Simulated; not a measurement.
# BSiNH (doublet): PBE, BLYP, r2SCAN, B97M-V, PBE0, B3LYP, wB97M-V, B2PLYP over vertical spin and charge gaps, def2-QZVPP, part 2 of 3

Gaussian basis; def2-QZVPP, all electrons in the functionals, frozen cores in the correlation of double hybrids and RPA. Earlier steps stand in the parts before.

### 14 B97M-V, charge 0, doublet

File in.yaml:

```yaml
crystal:
  periodic: [false, false, false]
  atoms:
    - {symbol: B, position_ang: [0.000000, -0.897712, 0.910090]}
    - {symbol: N, position_ang: [0.000000, 0.476424, 0.875935]}
    - {symbol: Si, position_ang: [0.000000, 0.061811, -0.840355]}
    - {symbol: H, position_ang: [0.000000, 1.285841, 1.482090]}
basis:
  gaussian: {orbitals: "def2-QZVPP.json"}
magnetization: {spin_polarized: true, initial_magnetization: 1}
hamiltonian: {xc: {name: B97M-V}}
```

Launch:

```
$ dft run in.yaml --threads 1 --pin off --events-out ev --progress --plain --max-ram 2393MiB
```

The log of the run, cut to the lines that bear on the results:

```text
Functional definition: B97M-V
  name "B97M-V"
  cite "Mardirossian & Head-Gordon, J. Chem. Phys. 142, 074111 (2015) doi:10.1063/1.4907719"
  cite "Becke, J. Chem. Phys. 107, 8554 (1997) doi:10.1063/1.475007"
  cite "Vydrov & Van Voorhis, J. Chem. Phys. 133, 244103 (2010) doi:10.1063/1.3521275"
  # Of w^i u^j: cxij and so on, Table III.
[...]
  gx(w, u) = cx00 + cx01*u + cx02*u^2 + (cx10 + cx11*u)*w
[...]
  gos(w, u) = cos00 + cos01*u + cos03*u^3 + cos10*w + cos32*w^3*u^2
[...]
      + integral(e_c_pw_mod_opposite_spin*gos(b97_w_opposite, b97_u_opposite)) + vv10(b, c)
783 factors; their error is unknown
[...]
mean field -10056.85533705 eV, -369.5826168553 hartree, gradient 4.9e-5 eV, S^2 0.757922; 3 other end points of the search recorded, 0 dependent functions left out
reference -10056.85539197 eV, -369.5826188734 hartree; 14, 13 occupied and 200, 201 virtual orbitals, 783 factors
Total energy: -10056.85539197 eV, -369.5826188734 hartree
```

Wall time 47 s (1 thread of Arm Neoverse V1, shared host); peak memory 0.52 GiB.

From the report: ⟨S²⟩ of the determinant 0.758 (pure doublet: 0.75).

### 15 B97M-V, charge 0, quartet

Changes to in.yaml since step 14:

```diff
@@ -9,3 +9,3 @@
   gaussian: {orbitals: "def2-QZVPP.json"}
-magnetization: {spin_polarized: true, initial_magnetization: 1}
+magnetization: {spin_polarized: true, initial_magnetization: 3}
 hamiltonian: {xc: {name: B97M-V}}
```

Same command.

The log of the run, cut to the lines that bear on the results:

```text
Functional definition: B97M-V
  name "B97M-V"
  cite "Mardirossian & Head-Gordon, J. Chem. Phys. 142, 074111 (2015) doi:10.1063/1.4907719"
  cite "Becke, J. Chem. Phys. 107, 8554 (1997) doi:10.1063/1.475007"
  cite "Vydrov & Van Voorhis, J. Chem. Phys. 133, 244103 (2010) doi:10.1063/1.3521275"
  # Of w^i u^j: cxij and so on, Table III.
[...]
  gx(w, u) = cx00 + cx01*u + cx02*u^2 + (cx10 + cx11*u)*w
[...]
  gos(w, u) = cos00 + cos01*u + cos03*u^3 + cos10*w + cos32*w^3*u^2
[...]
      + integral(e_c_pw_mod_opposite_spin*gos(b97_w_opposite, b97_u_opposite)) + vv10(b, c)
783 factors; their error is unknown
[...]
mean field -10054.62874379 eV, -369.5007910623 hartree, gradient 6.6e-5 eV, S^2 3.759652; 1 other end points of the search recorded, 0 dependent functions left out
reference -10054.62880180 eV, -369.5007931940 hartree; 15, 12 occupied and 199, 202 virtual orbitals, 783 factors
Total energy: -10054.62880180 eV, -369.5007931940 hartree
```

Run time: 35 s. Hardware: 1 thread of Arm Neoverse V1, shared host; peak memory 0.49 GiB.

From the report: ⟨S²⟩ of the determinant 3.760 (pure quartet: 3.75).

From charge 0, doublet: +51.3 kcal/mol.

### 16 B97M-V, charge 1, singlet

Changes to in.yaml since step 15:

```diff
@@ -9,3 +9,4 @@
   gaussian: {orbitals: "def2-QZVPP.json"}
-magnetization: {spin_polarized: true, initial_magnetization: 3}
+total_charge: 1
+magnetization: {spin_polarized: true, initial_magnetization: 0}
 hamiltonian: {xc: {name: B97M-V}}
```

Same command.

The log of the run, cut to the lines that bear on the results:

```text
Functional definition: B97M-V
  name "B97M-V"
  cite "Mardirossian & Head-Gordon, J. Chem. Phys. 142, 074111 (2015) doi:10.1063/1.4907719"
  cite "Becke, J. Chem. Phys. 107, 8554 (1997) doi:10.1063/1.475007"
  cite "Vydrov & Van Voorhis, J. Chem. Phys. 133, 244103 (2010) doi:10.1063/1.3521275"
  # Of w^i u^j: cxij and so on, Table III.
[...]
  gx(w, u) = cx00 + cx01*u + cx02*u^2 + (cx10 + cx11*u)*w
[...]
  gos(w, u) = cos00 + cos01*u + cos03*u^3 + cos10*w + cos32*w^3*u^2
[...]
      + integral(e_c_pw_mod_opposite_spin*gos(b97_w_opposite, b97_u_opposite)) + vv10(b, c)
783 factors; their error is unknown
[...]
mean field -10049.06618121 eV, -369.2963706578 hartree, gradient 1.2e-6 eV, S^2 0.003896; 2 other end points of the search recorded, 0 dependent functions left out
reference -10049.06623378 eV, -369.2963725898 hartree; 13, 13 occupied and 201, 201 virtual orbitals, 783 factors
Total energy: -10049.06623378 eV, -369.2963725898 hartree
```

Run time: 2.4 min. Hardware: 1 thread of Arm Neoverse V1, shared host; peak memory 0.6 GiB.

From the report: ⟨S²⟩ of the determinant 0.004 (pure singlet: 0.00).

From charge 0, doublet: +179.6 kcal/mol.

### 17 B97M-V, charge 1, triplet

Changes to in.yaml since step 16:

```diff
@@ -10,3 +10,3 @@
 total_charge: 1
-magnetization: {spin_polarized: true, initial_magnetization: 0}
+magnetization: {spin_polarized: true, initial_magnetization: 2}
 hamiltonian: {xc: {name: B97M-V}}
```

The command is unchanged.

The log of the run, cut to the lines that bear on the results:

```text
Functional definition: B97M-V
  name "B97M-V"
  cite "Mardirossian & Head-Gordon, J. Chem. Phys. 142, 074111 (2015) doi:10.1063/1.4907719"
  cite "Becke, J. Chem. Phys. 107, 8554 (1997) doi:10.1063/1.475007"
  cite "Vydrov & Van Voorhis, J. Chem. Phys. 133, 244103 (2010) doi:10.1063/1.3521275"
  # Of w^i u^j: cxij and so on, Table III.
[...]
  gx(w, u) = cx00 + cx01*u + cx02*u^2 + (cx10 + cx11*u)*w
[...]
  gos(w, u) = cos00 + cos01*u + cos03*u^3 + cos10*w + cos32*w^3*u^2
[...]
      + integral(e_c_pw_mod_opposite_spin*gos(b97_w_opposite, b97_u_opposite)) + vv10(b, c)
783 factors; their error is unknown
[...]
mean field -10048.14025226 eV, -369.2623433966 hartree, gradient 8.5e-5 eV, S^2 2.015442; 0 other end points of the search recorded, 0 dependent functions left out
reference -10048.14031192 eV, -369.2623455891 hartree; 14, 12 occupied and 200, 202 virtual orbitals, 783 factors
Total energy: -10048.14031192 eV, -369.2623455891 hartree
```

It took 24 s on 1 thread of Arm Neoverse V1, shared host; peak memory 0.35 GiB.

From the report: ⟨S²⟩ of the determinant 2.015 (pure triplet: 2.00).

From charge 0, doublet: +201.0 kcal/mol.

### 18 PBE0, charge 0, doublet

Changes to in.yaml since step 17:

```diff
@@ -9,4 +9,4 @@
   gaussian: {orbitals: "def2-QZVPP.json"}
-total_charge: 1
-magnetization: {spin_polarized: true, initial_magnetization: 2}
-hamiltonian: {xc: {name: B97M-V}}
+magnetization: {spin_polarized: true, initial_magnetization: 1}
+hamiltonian: {xc: {name: PBE0}}
+output: {orbitals: {seedname: orbitals}}
```

Same command.

The log of the run, cut to the lines that bear on the results:

```text
Functional definition: PBE0
  name "PBE0"
  cite "Adamo & Barone, J. Chem. Phys. 110, 6158 (1999) doi:10.1063/1.478522"
  cite "Perdew, Burke & Ernzerhof, Phys. Rev. Lett. 77, 3865 (1996) doi:10.1103/PhysRevLett.77.3865"
  parent pbe
[...]
803 factors; their error is unknown
[...]
mean field -10052.82026974 eV, -369.4343308667 hartree, gradient 1.8e-5 eV, S^2 0.761443; 1 other end points of the search recorded, 0 dependent functions left out
reference -10052.82029769 eV, -369.4343318938 hartree; 14, 13 occupied and 200, 201 virtual orbitals, 803 factors
Total energy: -10052.82029769 eV, -369.4343318938 hartree
```

Wall time 11 s (1 thread of Arm Neoverse V1, shared host); peak memory 0.42 GiB.

From the report: ⟨S²⟩ of the determinant 0.761 (pure doublet: 0.75).

### 19 PBE0, charge 0, quartet

Changes to in.yaml since step 18:

```diff
@@ -9,3 +9,3 @@
   gaussian: {orbitals: "def2-QZVPP.json"}
-magnetization: {spin_polarized: true, initial_magnetization: 1}
+magnetization: {spin_polarized: true, initial_magnetization: 3}
 hamiltonian: {xc: {name: PBE0}}
```

The command is unchanged.

The log of the run, cut to the lines that bear on the results:

```text
Functional definition: PBE0
  name "PBE0"
  cite "Adamo & Barone, J. Chem. Phys. 110, 6158 (1999) doi:10.1063/1.478522"
  cite "Perdew, Burke & Ernzerhof, Phys. Rev. Lett. 77, 3865 (1996) doi:10.1103/PhysRevLett.77.3865"
  parent pbe
[...]
803 factors; their error is unknown
[...]
mean field -10050.74893815 eV, -369.3582108347 hartree, gradient 1.3e-5 eV, S^2 3.759708; 2 other end points of the search recorded, 0 dependent functions left out
reference -10050.74896883 eV, -369.3582119620 hartree; 15, 12 occupied and 199, 202 virtual orbitals, 803 factors
Total energy: -10050.74896883 eV, -369.3582119620 hartree
```

It took 13 s on 1 thread of Arm Neoverse V1, shared host; peak memory 0.42 GiB.

From the report: ⟨S²⟩ of the determinant 3.760 (pure quartet: 3.75).

From charge 0, doublet: +47.8 kcal/mol.

### 20 PBE0, charge 1, singlet

Changes to in.yaml since step 19:

```diff
@@ -9,3 +9,4 @@
   gaussian: {orbitals: "def2-QZVPP.json"}
-magnetization: {spin_polarized: true, initial_magnetization: 3}
+total_charge: 1
+magnetization: {spin_polarized: true, initial_magnetization: 0}
 hamiltonian: {xc: {name: PBE0}}
```

Launched as before.

The log of the run, cut to the lines that bear on the results:

```text
Functional definition: PBE0
  name "PBE0"
  cite "Adamo & Barone, J. Chem. Phys. 110, 6158 (1999) doi:10.1063/1.478522"
  cite "Perdew, Burke & Ernzerhof, Phys. Rev. Lett. 77, 3865 (1996) doi:10.1103/PhysRevLett.77.3865"
  parent pbe
[...]
803 factors; their error is unknown
[...]
mean field -10044.91775391 eV, -369.1439187665 hartree, gradient 2.5e-5 eV, S^2 0.323351; 3 other end points of the search recorded, 0 dependent functions left out
reference -10044.91778156 eV, -369.1439197825 hartree; 13, 13 occupied and 201, 201 virtual orbitals, 803 factors
Total energy: -10044.91778156 eV, -369.1439197825 hartree
```

Wall time 30 s (1 thread of Arm Neoverse V1, shared host); peak memory 0.6 GiB.

From the report: ⟨S²⟩ of the determinant 0.323 (pure singlet: 0.00).

From charge 0, doublet: +182.2 kcal/mol.

### 21 PBE0, charge 1, triplet

Changes to in.yaml since step 20:

```diff
@@ -10,3 +10,3 @@
 total_charge: 1
-magnetization: {spin_polarized: true, initial_magnetization: 0}
+magnetization: {spin_polarized: true, initial_magnetization: 2}
 hamiltonian: {xc: {name: PBE0}}
```

Launched as before.

The log of the run, cut to the lines that bear on the results:

```text
Functional definition: PBE0
  name "PBE0"
  cite "Adamo & Barone, J. Chem. Phys. 110, 6158 (1999) doi:10.1063/1.478522"
  cite "Perdew, Burke & Ernzerhof, Phys. Rev. Lett. 77, 3865 (1996) doi:10.1103/PhysRevLett.77.3865"
  parent pbe
[...]
803 factors; their error is unknown
[...]
mean field -10044.19759134 eV, -369.1174532800 hartree, gradient 7.4e-5 eV, S^2 2.016407; 0 other end points of the search recorded, 0 dependent functions left out
reference -10044.19762165 eV, -369.1174543938 hartree; 14, 12 occupied and 200, 202 virtual orbitals, 803 factors
Total energy: -10044.19762165 eV, -369.1174543938 hartree
```

Run time: 11 s. Hardware: 1 thread of Arm Neoverse V1, shared host; peak memory 0.42 GiB.

From the report: ⟨S²⟩ of the determinant 2.016 (pure triplet: 2.00).

From charge 0, doublet: +198.8 kcal/mol.

### 22 B3LYP, charge 0, doublet

Changes to in.yaml since step 21:

```diff
@@ -9,5 +9,3 @@
   gaussian: {orbitals: "def2-QZVPP.json"}
-total_charge: 1
-magnetization: {spin_polarized: true, initial_magnetization: 2}
-hamiltonian: {xc: {name: PBE0}}
-output: {orbitals: {seedname: orbitals}}
+magnetization: {spin_polarized: true, initial_magnetization: 1}
+hamiltonian: {xc: {name: B3LYP}}
```

The command is unchanged.

The log of the run, cut to the lines that bear on the results:

```text
Functional definition: B3LYP
  name "B3LYP"
  cite "Stephens, Devlin, Chabalowski & Frisch, J. Phys. Chem. 98, 11623 (1994) doi:10.1021/j100096a001"
  cite "Becke, Phys. Rev. A 38, 3098 (1988) doi:10.1103/PhysRevA.38.3098"
  cite "Lee, Yang & Parr, Phys. Rev. B 37, 785 (1988) doi:10.1103/PhysRevB.37.785"
  cite "Vosko, Wilk & Nusair, Can. J. Phys. 58, 1200 (1980) doi:10.1139/p80-159"
[...]
798 factors; their error is unknown
[...]
mean field -10059.49432489 eV, -369.6795978697 hartree, gradient 2.3e-5 eV, S^2 0.758370; 2 other end points of the search recorded, 0 dependent functions left out
reference -10059.49452815 eV, -369.6796053392 hartree; 14, 13 occupied and 200, 201 virtual orbitals, 798 factors
Total energy: -10059.49452815 eV, -369.6796053392 hartree
```

Run time: 11 s. Hardware: 1 thread of Arm Neoverse V1, shared host; peak memory 0.42 GiB.

From the report: ⟨S²⟩ of the determinant 0.758 (pure doublet: 0.75).

### 23 B3LYP, charge 0, quartet

Changes to in.yaml since step 22:

```diff
@@ -9,3 +9,3 @@
   gaussian: {orbitals: "def2-QZVPP.json"}
-magnetization: {spin_polarized: true, initial_magnetization: 1}
+magnetization: {spin_polarized: true, initial_magnetization: 3}
 hamiltonian: {xc: {name: B3LYP}}
```

The command is unchanged.

The log of the run, cut to the lines that bear on the results:

```text
Functional definition: B3LYP
  name "B3LYP"
  cite "Stephens, Devlin, Chabalowski & Frisch, J. Phys. Chem. 98, 11623 (1994) doi:10.1021/j100096a001"
  cite "Becke, Phys. Rev. A 38, 3098 (1988) doi:10.1103/PhysRevA.38.3098"
  cite "Lee, Yang & Parr, Phys. Rev. B 37, 785 (1988) doi:10.1103/PhysRevB.37.785"
  cite "Vosko, Wilk & Nusair, Can. J. Phys. 58, 1200 (1980) doi:10.1139/p80-159"
[...]
798 factors; their error is unknown
[...]
mean field -10057.25974030 eV, -369.5974784006 hartree, gradient 2.1e-5 eV, S^2 3.757448; 2 other end points of the search recorded, 0 dependent functions left out
reference -10057.25994553 eV, -369.5974859427 hartree; 15, 12 occupied and 199, 202 virtual orbitals, 798 factors
Total energy: -10057.25994553 eV, -369.5974859427 hartree
```

Run time: 13 s. Hardware: 1 thread of Arm Neoverse V1, shared host; peak memory 0.42 GiB.

From the report: ⟨S²⟩ of the determinant 3.757 (pure quartet: 3.75).

From charge 0, doublet: +51.5 kcal/mol.

### 24 B3LYP, charge 1, singlet

Changes to in.yaml since step 23:

```diff
@@ -9,3 +9,4 @@
   gaussian: {orbitals: "def2-QZVPP.json"}
-magnetization: {spin_polarized: true, initial_magnetization: 3}
+total_charge: 1
+magnetization: {spin_polarized: true, initial_magnetization: 0}
 hamiltonian: {xc: {name: B3LYP}}
```

The command is unchanged.

The log of the run, cut to the lines that bear on the results:

```text
Functional definition: B3LYP
  name "B3LYP"
  cite "Stephens, Devlin, Chabalowski & Frisch, J. Phys. Chem. 98, 11623 (1994) doi:10.1021/j100096a001"
  cite "Becke, Phys. Rev. A 38, 3098 (1988) doi:10.1103/PhysRevA.38.3098"
  cite "Lee, Yang & Parr, Phys. Rev. B 37, 785 (1988) doi:10.1103/PhysRevB.37.785"
  cite "Vosko, Wilk & Nusair, Can. J. Phys. 58, 1200 (1980) doi:10.1139/p80-159"
[...]
798 factors; their error is unknown
[...]
mean field -10051.64570411 eV, -369.3911663760 hartree, gradient 2.1e-5 eV, S^2 0.159761; 3 other end points of the search recorded, 0 dependent functions left out
reference -10051.64590913 eV, -369.3911739102 hartree; 13, 13 occupied and 201, 201 virtual orbitals, 798 factors
Total energy: -10051.64590913 eV, -369.3911739102 hartree
```

Run time: 38 s. Hardware: 1 thread of Arm Neoverse V1, shared host; peak memory 0.61 GiB.

From the report: ⟨S²⟩ of the determinant 0.160 (pure singlet: 0.00).

From charge 0, doublet: +181.0 kcal/mol.

### 25 B3LYP, charge 1, triplet

Changes to in.yaml since step 24:

```diff
@@ -10,3 +10,3 @@
 total_charge: 1
-magnetization: {spin_polarized: true, initial_magnetization: 0}
+magnetization: {spin_polarized: true, initial_magnetization: 2}
 hamiltonian: {xc: {name: B3LYP}}
```

Same command.

The log of the run, cut to the lines that bear on the results:

```text
Functional definition: B3LYP
  name "B3LYP"
  cite "Stephens, Devlin, Chabalowski & Frisch, J. Phys. Chem. 98, 11623 (1994) doi:10.1021/j100096a001"
  cite "Becke, Phys. Rev. A 38, 3098 (1988) doi:10.1103/PhysRevA.38.3098"
  cite "Lee, Yang & Parr, Phys. Rev. B 37, 785 (1988) doi:10.1103/PhysRevB.37.785"
  cite "Vosko, Wilk & Nusair, Can. J. Phys. 58, 1200 (1980) doi:10.1139/p80-159"
[...]
798 factors; their error is unknown
[...]
mean field -10050.77900713 eV, -369.3593158493 hartree, gradient 5.5e-5 eV, S^2 2.010670; 0 other end points of the search recorded, 0 dependent functions left out
reference -10050.77921774 eV, -369.3593235890 hartree; 14, 12 occupied and 200, 202 virtual orbitals, 798 factors
Total energy: -10050.77921774 eV, -369.3593235890 hartree
```

Wall time 11 s (1 thread of Arm Neoverse V1, shared host); peak memory 0.41 GiB.

From the report: ⟨S²⟩ of the determinant 2.011 (pure triplet: 2.00).

From charge 0, doublet: +201.0 kcal/mol.

[end of part 2 of 3]
